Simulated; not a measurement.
# Al₂H (quartet): wave-function methods side by side at distance Al1–Al2 = 3.215 Å, cc-pVDZ, part 2 of 2

Gaussian basis; cc-pVDZ, core rule «outside noble gas», up to 10 orbitals frozen.

## (11) CASSCF and MRCISD+Q, 5 electrons in 5 orbitals

in.yaml

```yaml
crystal:
  periodic: [false, false, false]
  atoms:
    - {symbol: Al, position_ang: [0.000000, 0.000000, 0.543918]}
    - {symbol: Al, position_ang: [0.000000, 0.000000, -2.671082]}
    - {symbol: H, position_ang: [0.000000, 0.000000, 2.127165]}
basis:
  gaussian: {orbitals: cc-pVDZ}
magnetization: {spin_polarized: false, initial_magnetization: 3}
correlation: {method: fic_mrcisd_q, electrons: outside_noble_gas, active_space: {window: {electrons: 5, orbitals: 5}}}
```

Launch:

```
$ dft run in.yaml --threads 1 --pin off --events-out ev --progress --plain --max-ram 4096MiB --backend cpu
```

The program printed (excerpt; [...] marks lines left out):

```text
Functional definition: HF
  name "HF"
  cite "Fock, Z. Phys. 61, 126 (1930) doi:10.1007/BF01340294"
  parent pbe
[...]
406 factors; integrals over basis functions are off by at most 1.1e-3 eV
[...]
mean field -13178.25657699 eV, -484.2919966611 hartree, gradient 7.2e-6 eV, S^2 3.750000; 17 other end points of the search recorded, 0 dependent functions left out
reference -13178.25657699 eV, -484.2919966611 hartree; 15, 12 occupied and 26, 29 virtual orbitals, 406 factors
state -13178.69249350 eV, -484.3080162973 hartree
contracted CI cycle   1: correlation 0.00000000 eV, 0.0000000000 hartree, residual 8.57e0 eV
contracted CI cycle   2: correlation -2.32145689 eV, -0.0853119673 hartree, residual 1.91e0 eV
contracted CI cycle   3: correlation -2.47215514 eV, -0.0908500256 hartree, residual 8.43e-1 eV
[...]
contracted CI cycle   4: correlation -2.56292176 eV, -0.0941856374 hartree, residual 2.82e-1 eV
contracted CI cycle   5: correlation -2.56635034 eV, -0.0943116356 hartree, residual 1.14e-1 eV
contracted CI cycle   6: correlation -2.56694975 eV, -0.0943336632 hartree, residual 5.52e-2 eV
contracted CI cycle   7: correlation -2.56707304 eV, -0.0943381943 hartree, residual 2.42e-2 eV
contracted CI cycle   8: correlation -2.56709654 eV, -0.0943390577 hartree, residual 1.02e-2 eV
contracted CI cycle   9: correlation -2.56710032 eV, -0.0943391968 hartree, residual 3.86e-3 eV
contracted CI cycle  10: correlation -2.56710093 eV, -0.0943392192 hartree, residual 1.59e-3 eV
contracted CI cycle  11: correlation -2.56710103 eV, -0.0943392227 hartree, residual 6.36e-4 eV
state -13178.63963314 eV, -484.3060737150 hartree; corrected -13181.51544857 eV, -484.4117579827 hartree
state -13178.69249350 eV, -484.3080162973 hartree; corrected -13181.59555808 eV, -484.4147019532 hartree
[...]
Total energy: -13181.59555808 eV, -484.4147019532 hartree
```

It took 6 s on 1 thread of AMD EPYC 7R13, shared host.

From the report: 13 determinants; active occupations 1.97, 1.00, 1.00, 1.00, 0.03.

## (12) CASSCF and NEVPT2, 5 electrons in 5 orbitals

Edit in.yaml of step 11 so:

```diff
@@ -9,2 +9,2 @@
 magnetization: {spin_polarized: false, initial_magnetization: 3}
-correlation: {method: fic_mrcisd_q, electrons: outside_noble_gas, active_space: {window: {electrons: 5, orbitals: 5}}}
+correlation: {method: sc_nevpt2, electrons: outside_noble_gas, active_space: {window: {electrons: 5, orbitals: 5}}}
```

The command is unchanged.

The program printed (excerpt; [...] marks lines left out):

```text
Functional definition: HF
  name "HF"
  cite "Fock, Z. Phys. 61, 126 (1930) doi:10.1007/BF01340294"
  parent pbe
[...]
406 factors; integrals over basis functions are off by at most 1.1e-3 eV
[...]
mean field -13178.25657699 eV, -484.2919966611 hartree, gradient 7.2e-6 eV, S^2 3.750000; 17 other end points of the search recorded, 0 dependent functions left out
reference -13178.25657699 eV, -484.2919966611 hartree; 15, 12 occupied and 26, 29 virtual orbitals, 406 factors
state -13178.69249350 eV, -484.3080162973 hartree
state -13178.69249350 eV, -484.3080162973 hartree; corrected -13180.42510841 eV, -484.3716887211 hartree
state -13178.63963314 eV, -484.3060737150 hartree
state -13178.63963314 eV, -484.3060737150 hartree; corrected -13180.49810766 eV, -484.3743713940 hartree
state -13178.63963314 eV, -484.3060737150 hartree; corrected -13180.49810766 eV, -484.3743713940 hartree
WARN: the results are in doubt because another end's mean lies 0.053 eV lower, and its corrected mean 0.073 eV higher
Total energy: -13180.49810766 eV, -484.3743713940 hartree
In doubt: another end's mean lies 0.053 eV lower, and its corrected mean 0.073 eV higher
```

Run time: 4.6 s. Hardware: 1 thread of AMD EPYC 7R13, shared host.

From the report: 8 determinants; active occupations 1.93, 1.02, 1.00, 0.98, 0.07. Mind the lines of doubt at the end of the log.

## (13) CASSCF and MRCISD+Q, 7 electrons in 9 orbitals

Edit in.yaml of step 12 so:

```diff
@@ -9,2 +9,2 @@
 magnetization: {spin_polarized: false, initial_magnetization: 3}
-correlation: {method: sc_nevpt2, electrons: outside_noble_gas, active_space: {window: {electrons: 5, orbitals: 5}}}
+correlation: {method: fic_mrcisd_q, electrons: outside_noble_gas, active_space: {window: {electrons: 7, orbitals: 9}, shells: [{species: Al, l: s, shell: 3}, {species: Al, l: p, shell: 3}, {species: H, l: s, shell: 1}]}}
```

Launched as before.

The program printed (excerpt; [...] marks lines left out):

```text
Functional definition: HF
  name "HF"
  cite "Fock, Z. Phys. 61, 126 (1930) doi:10.1007/BF01340294"
  parent pbe
[...]
744 factors; integrals over basis functions are off by at most 1.3e-7 eV
[...]
mean field -13178.25661604 eV, -484.2919980961 hartree, gradient 7.5e-6 eV, S^2 3.750000; 17 other end points of the search recorded, 0 dependent functions left out
reference -13178.25661604 eV, -484.2919980961 hartree; 15, 12 occupied and 26, 29 virtual orbitals, 744 factors
state -13179.91104057 eV, -484.3527970762 hartree
contracted CI cycle   1: correlation 0.00000000 eV, 0.0000000000 hartree, residual 7.52e0 eV
contracted CI cycle   2: correlation -1.58908356 eV, -0.0583977436 hartree, residual 1.68e0 eV
contracted CI cycle   3: correlation -1.66562230 eV, -0.0612104907 hartree, residual 3.83e-1 eV
contracted CI cycle   4: correlation -1.66921751 eV, -0.0613426121 hartree, residual 9.64e-2 eV
contracted CI cycle   5: correlation -1.66944056 eV, -0.0613508091 hartree, residual 2.81e-2 eV
contracted CI cycle   6: correlation -1.66945928 eV, -0.0613514968 hartree, residual 8.39e-3 eV
contracted CI cycle   7: correlation -1.66946083 eV, -0.0613515539 hartree, residual 2.08e-3 eV
contracted CI cycle   8: correlation -1.66946093 eV, -0.0613515575 hartree, residual 5.62e-4 eV
state -13179.91104057 eV, -484.3527970762 hartree; corrected -13181.68359830 eV, -484.4179373716 hartree
Total energy: -13181.68359830 eV, -484.4179373716 hartree
Checks for a lower state left out: starts, orbital_swaps
```

It took 6.5 s on 1 thread of AMD EPYC 7R13, shared host; peak memory 0.37 GiB.

From the report: 1,184 determinants; active occupations 1.97, 1.89, 1.02, 0.95, 0.95, 0.08, 0.08, 0.05, 0.02.

## (14) CASSCF and NEVPT2, 7 electrons in 9 orbitals

in.yaml

```yaml
crystal:
  periodic: [false, false, false]
  atoms:
    - {symbol: Al, position_ang: [0.000000, 0.000000, 0.543918]}
    - {symbol: Al, position_ang: [0.000000, 0.000000, -2.671082]}
    - {symbol: H, position_ang: [0.000000, 0.000000, 2.127165]}
basis:
  gaussian: {orbitals: cc-pVDZ}
magnetization: {spin_polarized: false, initial_magnetization: 3}
correlation: {method: sc_nevpt2, electrons: outside_noble_gas, active_space: {window: {electrons: 7, orbitals: 9}, shells: [{species: Al, l: s, shell: 3}, {species: Al, l: p, shell: 3}, {species: H, l: s, shell: 1}]}}
```

Launched as before.

The program printed (excerpt; [...] marks lines left out):

```text
Functional definition: HF
  name "HF"
  cite "Fock, Z. Phys. 61, 126 (1930) doi:10.1007/BF01340294"
  parent pbe
[...]
744 factors; integrals over basis functions are off by at most 1.3e-7 eV
[...]
mean field -13178.25661604 eV, -484.2919980961 hartree, gradient 7.5e-6 eV, S^2 3.750000; 17 other end points of the search recorded, 0 dependent functions left out
reference -13178.25661604 eV, -484.2919980961 hartree; 15, 12 occupied and 26, 29 virtual orbitals, 744 factors
state -13179.91104057 eV, -484.3527970762 hartree
state -13179.91104057 eV, -484.3527970762 hartree; corrected -13181.14391424 eV, -484.3981043481 hartree
Total energy: -13181.14391424 eV, -484.3981043481 hartree
Checks for a lower state left out: starts, orbital_swaps
```

It took 4.4 s on 1 thread of AMD EPYC 7R13, shared host.

From the report: 1,184 determinants; active occupations 1.97, 1.89, 1.02, 0.95, 0.95, 0.08, 0.08, 0.05, 0.02.

## (15) Full CI

in.yaml

```yaml
crystal:
  periodic: [false, false, false]
  atoms:
    - {symbol: Al, position_ang: [0.000000, 0.000000, 0.543918]}
    - {symbol: Al, position_ang: [0.000000, 0.000000, -2.671082]}
    - {symbol: H, position_ang: [0.000000, 0.000000, 2.127165]}
basis:
  gaussian: {orbitals: cc-pVDZ}
magnetization: {spin_polarized: false, initial_magnetization: 3}
correlation: {method: fci, electrons: outside_noble_gas}
```

Launch:

```
$ dft run in.yaml --threads 2 --pin off --events-out ev --progress --plain --max-ram 24576MiB --backend cuda --devices 0, --max-vram 18GiB
```

The program printed (excerpt; [...] marks lines left out):

```text
Functional definition: HF
  name "HF"
  cite "Fock, Z. Phys. 61, 126 (1930) doi:10.1007/BF01340294"
  parent pbe
[...]
744 factors; integrals over basis functions are off by at most 1.3e-7 eV
[...]
mean field -13178.25661604 eV, -484.2919980961 hartree, gradient 7.5e-6 eV, S^2 3.750000; 17 other end points of the search recorded, 0 dependent functions left out
[...]
determinant -13178.25661604 eV, -484.2919980961 hartree, with singles and doubles -13181.39205601 eV, -484.4072233901 hartree
determinant -13178.16944898 eV, -484.2887947658 hartree, with singles and doubles -13181.41410134 eV, -484.4080335407 hartree
determinant -13177.76555610 eV, -484.2739519764 hartree, with singles and doubles -13181.07857584 eV, -484.3957032063 hartree
determinant -13177.69330669 eV, -484.2712968596 hartree, with singles and doubles -13180.65173538 eV, -484.3800171086 hartree
determinant -13178.25661604 eV, -484.2919980961 hartree, with singles and doubles -13181.40447917 eV, -484.4076799325 hartree
determinant -13178.16944898 eV, -484.2887947658 hartree, with singles and doubles -13181.41558743 eV, -484.4080881537 hartree
determinant -13177.76555610 eV, -484.2739519764 hartree, with singles and doubles -13181.27109473 eV, -484.4027781451 hartree
10 core orbitals not correlated: weight in the atoms' cores, before any rotation towards them, 1.000 or more for the frozen orbitals, at most 0.000 for the correlated occupied ones
reference -13178.25661604 eV, -484.2919980961 hartree; 5, 2 occupied and 26, 29 virtual orbitals, 744 factors
state -13181.68615420 eV, -484.4180312991 hartree
10 core orbitals not correlated: weight in the atoms' cores, before any rotation towards them, 1.000 or more for the frozen orbitals, at most 0.000 for the correlated occupied ones
state -13181.68658484 eV, -484.4180471248 hartree
Total energy: -13181.68658484 eV, -484.4180471248 hartree
```

Run time: 2.1 min. Hardware: 1 × H100 (card shared with other runs) with 2 threads of AMD EPYC 7R13, shared host; peak host memory 1.4 GiB.

From the report: 19,779,697 determinants, symmetry A2.

## (16) How many determinants matter

Natural occupations of the FCI state about the gap (report; correlated orbitals 1 to 10): 1.939, 1.872, 0.999, 0.911, 0.911, 0.100, 0.100, 0.057, 0.021, 0.010. The count of effectively unpaired electrons, Σ n²(2 − n)², is 3.13; a single determinant of this spin has 3.

## (17) The ladder

The yardstick is full CI for this spin, exact in this basis with these frozen cores. Rows without a time come out of other runs: HF, MP2 and CCSD of CCSD(T), CCSDT of CCSDT(Q), CASSCF and MRCISD of the multireference runs. The times of RCCSD(T), UCCSD(T) include forces.

Differences are taken before rounding.

```tsv
method	energy from the lowest RHF (meV)	from FCI (meV)	time
RHF	0.0	+3430.0	
RMP2	-2229.0	+1201.0	
UMP2	-2248.3	+1181.7	
CISD	-2942.9	+487.1	2.6 s
RCCSD	-3159.0	+271.0	
UCCSD	-3159.9	+270.1	
RCCSD(T)	-3336.9	+93.1	8.5 s
UCCSD(T)	-3336.7	+93.3	8 s
BCCD(T)	-3330.6	+99.5	6.5 s
RCCSDT	-3409.5	+20.6	
UCCSDT	-3409.3	+20.7	
RCCSDT(Q)	-3426.1	+3.9	14 s
UCCSDT(Q)	-3427.1	+2.9	16 s
RCCSDTQ	-3428.9	+1.2	25 s (GPU)
UCCSDTQ	-3429.0	+1.0	35 s (GPU)
CASSCF pair	-435.9	+2994.1	
MRCISD pair	-2963.3	+466.7	
MRCISD+Q pair	-3339.0	+91.0	6 s
CASSCF valence	-1654.5	+1775.5	
NEVPT2 valence	-2887.3	+542.7	4.4 s
MRCISD valence	-3323.9	+106.1	
MRCISD+Q valence	-3427.0	+3.0	6.5 s
FCI	-3430.0	0	2.1 min (GPU)
```

Some runs used a GPU and others CPU threads alone; cost is compared among the CPU runs only.

Among the levels timed on like hardware, those that no quicker one beats, quickest first: CISD (2.6 s, +487.1 meV); MRCISD+Q pair (6 s, +91.0 meV); MRCISD+Q valence (6.5 s, +3.0 meV); UCCSDT(Q) (16 s, +2.9 meV).

Not comparable, so not listed: CASSCF and NEVPT2, 5 electrons in 5 orbitals (they don't share determinant, frozen orbitals or solution with the rows shown, or repeat one).

Left out of the table: UHF (another determinant or state than the rows shown).

## (18) What came out

What follows sums up all 2 parts.

| quantity | value |
| --- | --- |
| FCI below the RHF energy | -3.4300 eV |
| RMP2 from FCI | +1201.0 meV |
| UMP2 from FCI | +1181.7 meV |
| RCCSD from FCI | +271.0 meV |
| RCCSD(T) from FCI | +93.1 meV |
| UCCSD(T) from FCI | +93.3 meV |
| RCCSDT(Q) from FCI | +3.9 meV |
| UCCSDT(Q) from FCI | +2.9 meV |
| MRCISD+Q pair from FCI | +91.0 meV |
| NEVPT2 valence from FCI | +542.7 meV |
| MRCISD+Q valence from FCI | +3.0 meV |
| levels within 1 kcal/mol (43 meV) | RCCSDT, UCCSDT, RCCSDT(Q), UCCSDT(Q), RCCSDTQ, UCCSDTQ, MRCISD+Q valence |
| T1 diagnostic | 0.061 |
| effectively unpaired electrons | 3.13 |

What this shows: RCCSD(T) lands +93.1 meV from the yardstick (2.7 % of the correlation energy). The occupations are near whole numbers, but T1 = 0.061 shows that the orbitals relax strongly. Of the multireference levels listed MRCISD+Q valence comes nearest in total energy (+3.0 meV), which doesn't show that its space is the better one. Coupled cluster took another determinant than the lowest Hartree-Fock one. These misses are within one basis, not against nature; the frozen cores of restricted and unrestricted runs differ, which can shift their rows.

For cost: UCCSDT(Q) gets within 2.9 meV in 16 s; the quickest level in the cost chart, CISD, takes 2.6 s and misses by 487.1 meV.
